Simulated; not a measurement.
# CH₂Li (doublet): from Hartree-Fock to the top rungs at distance C1–Li2 = 2.984 Å, 6-31G, part 2 of 2

Gaussian basis; 6-31G, core rule «outside noble gas», up to 2 orbitals frozen. The steps go on from the part before.

**10. CASSCF and MRCISD+Q, 3 electrons in 3 orbitals**

Contents of in.yaml:

```yaml
crystal:
  periodic: [false, false, false]
  atoms:
    - {symbol: C, position_ang: [0.000000, 0.000000, 0.923868]}
    - {symbol: Li, position_ang: [0.000000, 0.000000, -2.060132]}
    - {symbol: H, position_ang: [0.000000, 0.876160, 1.588923]}
    - {symbol: H, position_ang: [0.000000, -0.876160, 1.588923]}
basis:
  gaussian: {orbitals: 6-31G}
magnetization: {spin_polarized: false, initial_magnetization: 1}
correlation: {method: fic_mrcisd_q, electrons: outside_noble_gas, active_space: {window: {electrons: 3, orbitals: 3}}}
```

Run with:

```bash
> dft run in.yaml --threads 1 --pin off --events-out ev --progress --plain --max-ram 2393MiB
```

Log:

```text
Functional definition: HF
  name "HF"
  cite "Fock, Z. Phys. 61, 126 (1930) doi:10.1007/BF01340294"
  parent pbe
  exchange = exact_x
  correlation = 0
317 factors; integrals over basis functions are off by at most 2.8e-4 eV
mean field evaluation 1: about -1258.7838 eV, gradient 1.9e1 eV
mean field evaluation 2: about -1258.7843 eV, gradient 1.9e1 eV
mean field evaluation 4: about -1259.0216 eV, gradient 1.2e1 eV
mean field evaluation 8: about -1259.7858 eV, gradient 3.1e-1 eV
mean field evaluation 16: about -1258.7838 eV, gradient 1.9e1 eV
mean field evaluation 32: about -1260.2747 eV, gradient 1.3e-5 eV
mean field evaluation 64: about -1260.2747 eV, gradient 1.7e-6 eV
mean field evaluation 96: about -1259.7801 eV, gradient 4.5e-1 eV
mean field -1260.27469143 eV, -46.3142406651 hartree, gradient 1.7e-6 eV, S^2 0.750000; 9 other end points of the search recorded, 0 dependent functions left out
reference -1260.27469143 eV, -46.3142406651 hartree; 6, 5 occupied and 16, 17 virtual orbitals, 317 factors
state -1261.18068550 eV, -46.3475353333 hartree
contracted CI cycle   1: correlation 0.00000000 eV, 0.0000000000 hartree, residual 1.11e1 eV
contracted CI cycle   2: correlation -2.05479571 eV, -0.0755123495 hartree, residual 2.23e0 eV
contracted CI cycle   3: correlation -2.15833624 eV, -0.0793173939 hartree, residual 6.40e-1 eV
contracted CI cycle   4: correlation -2.16793412 eV, -0.0796701093 hartree, residual 1.46e-1 eV
contracted CI cycle   5: correlation -2.16847261 eV, -0.0796898987 hartree, residual 3.71e-2 eV
contracted CI cycle   6: correlation -2.16851298 eV, -0.0796913822 hartree, residual 1.23e-2 eV
contracted CI cycle   7: correlation -2.16851708 eV, -0.0796915328 hartree, residual 4.06e-3 eV
contracted CI cycle   8: correlation -2.16851754 eV, -0.0796915495 hartree, residual 1.20e-3 eV
contracted CI cycle   9: correlation -2.16851757 eV, -0.0796915509 hartree, residual 3.15e-4 eV
state -1261.18068550 eV, -46.3475353333 hartree; corrected -1263.45714651 eV, -46.4311937324 hartree
state -1260.16488474 eV, -46.3102053438 hartree
contracted CI cycle   1: correlation 0.00000000 eV, 0.0000000000 hartree, residual 1.09e1 eV
contracted CI cycle   2: correlation -1.88929724 eV, -0.0694303928 hartree, residual 1.98e0 eV
contracted CI cycle   3: correlation -1.97676953 eV, -0.0726449403 hartree, residual 6.53e-1 eV
contracted CI cycle   4: correlation -1.98732553 eV, -0.0730328663 hartree, residual 2.85e-1 eV
contracted CI cycle   5: correlation -1.98977022 eV, -0.0731227068 hartree, residual 1.51e-1 eV
contracted CI cycle   6: correlation -1.99047487 eV, -0.0731486024 hartree, residual 6.81e-2 eV
contracted CI cycle   7: correlation -1.99060077 eV, -0.0731532289 hartree, residual 2.96e-2 eV
contracted CI cycle   8: correlation -1.99062229 eV, -0.0731540199 hartree, residual 1.21e-2 eV
contracted CI cycle   9: correlation -1.99062590 eV, -0.0731541524 hartree, residual 4.69e-3 eV
contracted CI cycle  10: correlation -1.99062640 eV, -0.0731541707 hartree, residual 1.86e-3 eV
contracted CI cycle  11: correlation -1.99062649 eV, -0.0731541743 hartree, residual 8.64e-4 eV
state -1260.16488474 eV, -46.3102053438 hartree; corrected -1262.23622310 eV, -46.3863256245 hartree
state -1261.18068550 eV, -46.3475353333 hartree; corrected -1263.45714651 eV, -46.4311937324 hartree
state -1260.25176830 eV, -46.3133982558 hartree
contracted CI cycle   1: correlation 0.00000000 eV, 0.0000000000 hartree, residual 1.00e1 eV
contracted CI cycle   2: correlation -1.75877010 eV, -0.0646336092 hartree, residual 2.10e0 eV
contracted CI cycle   3: correlation -1.85946810 eV, -0.0683341922 hartree, residual 7.53e-1 eV
contracted CI cycle   4: correlation -1.87770803 eV, -0.0690044974 hartree, residual 4.02e-1 eV
contracted CI cycle   5: correlation -1.88387073 eV, -0.0692309725 hartree, residual 2.73e-1 eV
contracted CI cycle   6: correlation -1.88584775 eV, -0.0693036265 hartree, residual 1.23e-1 eV
contracted CI cycle   7: correlation -1.88621297 eV, -0.0693170483 hartree, residual 4.82e-2 eV
contracted CI cycle   8: correlation -1.88627497 eV, -0.0693193266 hartree, residual 2.16e-2 eV
contracted CI cycle   9: correlation -1.88629132 eV, -0.0693199273 hartree, residual 1.27e-2 eV
contracted CI cycle  10: correlation -1.88629756 eV, -0.0693201567 hartree, residual 7.87e-3 eV
contracted CI cycle  11: correlation -1.88629971 eV, -0.0693202357 hartree, residual 4.44e-3 eV
contracted CI cycle  12: correlation -1.88630039 eV, -0.0693202609 hartree, residual 2.68e-3 eV
contracted CI cycle  13: correlation -1.88630063 eV, -0.0693202697 hartree, residual 1.50e-3 eV
contracted CI cycle  14: correlation -1.88630072 eV, -0.0693202728 hartree, residual 8.83e-4 eV
state -1260.25176830 eV, -46.3133982558 hartree; corrected -1262.23874368 eV, -46.3864182541 hartree
state -1261.18068550 eV, -46.3475353333 hartree; corrected -1263.45714651 eV, -46.4311937324 hartree
Total energy: -1263.45714651 eV, -46.4311937324 hartree
```

Wall time 0.88 s (1 thread of AMD EPYC 7B13, shared host).

From the report: 5 determinants; active occupations 1.77, 1.00, 0.23.

**11. CASSCF and NEVPT2, 3 electrons in 3 orbitals**

in.yaml: that of step 10 with these lines changed.

```diff
@@ -10,2 +10,2 @@
 magnetization: {spin_polarized: false, initial_magnetization: 1}
-correlation: {method: fic_mrcisd_q, electrons: outside_noble_gas, active_space: {window: {electrons: 3, orbitals: 3}}}
+correlation: {method: sc_nevpt2, electrons: outside_noble_gas, active_space: {window: {electrons: 3, orbitals: 3}}}
```

The command is unchanged.

Log, cut to the lines that bear on the results:

```text
Functional definition: HF
  name "HF"
  cite "Fock, Z. Phys. 61, 126 (1930) doi:10.1007/BF01340294"
  parent pbe
[...]
317 factors; integrals over basis functions are off by at most 2.8e-4 eV
[...]
mean field -1260.27469143 eV, -46.3142406651 hartree, gradient 1.7e-6 eV, S^2 0.750000; 9 other end points of the search recorded, 0 dependent functions left out
reference -1260.27469143 eV, -46.3142406651 hartree; 6, 5 occupied and 16, 17 virtual orbitals, 317 factors
state -1261.18068550 eV, -46.3475353333 hartree
state -1261.18068550 eV, -46.3475353333 hartree; corrected -1262.98541899 eV, -46.4138580656 hartree
state -1260.16488474 eV, -46.3102053438 hartree
state -1260.16488474 eV, -46.3102053438 hartree; corrected -1261.71207629 eV, -46.3670635844 hartree
state -1261.18068550 eV, -46.3475353333 hartree; corrected -1262.98541899 eV, -46.4138580656 hartree
state -1260.25176830 eV, -46.3133982558 hartree
state -1260.25176830 eV, -46.3133982558 hartree; corrected -1261.69030689 eV, -46.3662635738 hartree
state -1261.18068550 eV, -46.3475353333 hartree; corrected -1262.98541899 eV, -46.4138580656 hartree
Total energy: -1262.98541899 eV, -46.4138580656 hartree
```

It took 0.45 s on 1 thread of AMD EPYC 7B13, shared host.

From the report: 5 determinants; active occupations 1.77, 1.00, 0.23.

**12. Full CI**

in.yaml: that of step 11 with these lines changed.

```diff
@@ -10,2 +10,2 @@
 magnetization: {spin_polarized: false, initial_magnetization: 1}
-correlation: {method: sc_nevpt2, electrons: outside_noble_gas, active_space: {window: {electrons: 3, orbitals: 3}}}
+correlation: {method: fci, electrons: outside_noble_gas}
```

The command is unchanged.

Log, cut to the lines that bear on the results:

```text
Functional definition: HF
  name "HF"
  cite "Fock, Z. Phys. 61, 126 (1930) doi:10.1007/BF01340294"
  parent pbe
[...]
490 factors; integrals over basis functions are off by at most 1.7e-7 eV
[...]
mean field -1260.27467757 eV, -46.3142401558 hartree, gradient 1.7e-6 eV, S^2 0.750000; 9 other end points of the search recorded, 0 dependent functions left out
determinant -1260.27467757 eV, -46.3142401558 hartree, with singles and doubles -1263.35034647 eV, -46.4272689033 hartree
determinant -1259.78695392 eV, -46.2963166422 hartree, with singles and doubles -1262.18253025 eV, -46.3843524487 hartree
determinant -1258.18536709 eV, -46.2374594120 hartree, with singles and doubles -1260.59600789 eV, -46.3260488273 hartree
unrestricted determinant -1260.93383401 eV, -46.3384637082 hartree, S^2 1.5092
2 core orbitals not correlated: weight in the atoms' cores, before any rotation towards them, 1.000 or more for the frozen orbitals, at most 0.000 for the correlated occupied ones
reference -1260.27467757 eV, -46.3142401558 hartree; 4, 3 occupied and 16, 17 virtual orbitals, 490 factors
state -1263.48898316 eV, -46.4323637075 hartree
Total energy: -1263.48898316 eV, -46.4323637075 hartree
```

Run time: 13 s. Hardware: 1 thread of AMD EPYC 7B13, shared host; peak memory 0.25 GiB.

From the report: 1,370,468 determinants, symmetry B1.

**13. Natural occupations**

Natural occupations of the FCI state about the gap (report; correlated orbitals 1 to 10): 1.973, 1.962, 1.814, 0.986, 0.175, 0.029, 0.025, 0.013, 0.006, 0.006. The count of effectively unpaired electrons, Σ n²(2 − n)², is 1.23; a single determinant of this spin has 1.

**14. The ladder**

The yardstick is full CI for this spin, exact in this basis with these frozen cores. Rows without a time are mean-field rows or come out of runs for another level: lower rungs of the coupled-cluster runs, CASSCF and MRCISD of the multireference runs, or the Hartree-Fock search. The times of RCCSD(T), UCCSD(T) include forces.

Differences are taken before rounding.

```
       method  energy from the lowest ROHF (kJ/mol)  from FCI (kJ/mol)    time
          ROHF                                  0.0             +310.1        
          UHF                                -63.6             +246.5        
         RMP2                               -233.6              +76.5        
         UMP2                               -227.3              +82.8        
         CISD                               -279.0              +31.1  0.64 s
        RCCSD                               -298.3              +11.8        
        UCCSD                               -300.4               +9.7        
     RCCSD(T)                               -307.7               +2.4   1.2 s
     UCCSD(T)                               -305.9               +4.3   1.9 s
      BCCD(T)                               -306.7               +3.4   1.4 s
       RCCSDT                               -309.4               +0.8        
       UCCSDT                               -309.4               +0.7        
    RCCSDT(Q)                               -310.2                0.0   4.3 s
    UCCSDT(Q)                               -310.2               -0.1   4.4 s
      RCCSDTQ                               -310.1                0.0    30 s
  CASSCF pair                                -87.4             +222.7        
  NEVPT2 pair                               -261.5              +48.6  0.45 s
  MRCISD pair                               -296.6              +13.5        
MRCISD+Q pair                               -307.1               +3.1  0.88 s
          FCI                               -310.1                  0    13 s
```

Among the levels timed on like hardware and quicker than the yardstick, those that no quicker one beats, quickest first: NEVPT2 pair (0.45 s, +48.6 kJ/mol); CISD (0.64 s, +31.1 kJ/mol); MRCISD+Q pair (0.88 s, +3.1 kJ/mol); RCCSD(T) (1.2 s, +2.4 kJ/mol); RCCSDT(Q) (4.3 s, 0.0 kJ/mol).

**15. Results**

The summary covers parts 1 to 2.

```
                         quantity                                                                            value
          FCI from the ROHF energy                                                                       -3.2143 eV
                    RMP2 from FCI                                                                     +76.5 kJ/mol
                    UMP2 from FCI                                                                     +82.8 kJ/mol
                   RCCSD from FCI                                                                     +11.8 kJ/mol
                RCCSD(T) from FCI                                                                      +2.4 kJ/mol
                UCCSD(T) from FCI                                                                      +4.3 kJ/mol
               RCCSDT(Q) from FCI                                                                       0.0 kJ/mol
               UCCSDT(Q) from FCI                                                                      -0.1 kJ/mol
             NEVPT2 pair from FCI                                                                     +48.6 kJ/mol
           MRCISD+Q pair from FCI                                                                      +3.1 kJ/mol
levels within 1 kcal/mol (43 meV)  RCCSD(T), BCCD(T), RCCSDT, UCCSDT, RCCSDT(Q), UCCSDT(Q), RCCSDTQ, MRCISD+Q pair
                    T1 diagnostic                                                                            0.074
   effectively unpaired electrons                                                                             1.23
```

**Reading.** RCCSD(T) lands +2.4 kJ/mol from the yardstick (0.8 % of the correlation energy). The occupations show static correlation (1.23 effectively unpaired electrons where one determinant has 1). Of the multireference levels listed MRCISD+Q pair comes nearest in total energy (+3.1 kJ/mol), which doesn't show that its space is the better one. These misses are within one basis, not against nature; the frozen cores of restricted and unrestricted runs differ, which can shift their rows.

Levels on UHF freeze UHF's core orbitals, full CI those of ROHF, so the U rows can settle a little off it for that reason alone.

With open shells the CI space here admits some higher excitations, so it is larger than plain CISD.

RCCSDT(Q) reaches 0.0 kJ/mol from the reference in 4.3 s, where FCI took 13 s; the quickest level in the cost chart, NEVPT2 pair, takes 0.45 s and misses by 48.6 kJ/mol.
